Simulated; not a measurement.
LaAlO₃ (cubic perovskite): measured values beside static-lattice DFT from the program (plane waves, PAW), each functional on its own relaxed cell.

Basis and source of the measured values:
- a, V: high temperature; as given in Fedwa El-Mellouhi, Edward N. Brothers, Melissa J. Lucero et al., Physical Review B (2013), arXiv:1211.6371

```csv
quantity,measured,HSE06,PBEsol
a (Å),3.810,3.776,…
V (Å³/atom),11.06,10.77,…
```

Problem. Fill in the missing entries.

Solution. 
- a (Å), PBEsol: 3.772
- V (Å³/atom), PBEsol: 10.73

Where the basis is not the static lattice, differences also hold thermal and zero-point effects, which the calculations leave out.

Not the usual ambient phase: LaAlO3, cubic perovskite. Unstable at this level: LaAlO3, cubic perovskite with PBEsol. All cells were relaxed under the symmetry of their starts (and spin orders); stability against distortions was not tested throughout. Spin–orbit coupling is left out wherever it is not named.

Potentials: the earlier of the program's two PAW sets. The files were generated under PBE; for other functionals the program regenerates the frozen cores, and for LDA and PBEsol the local potential too.

The program is a plane-wave DFT code.
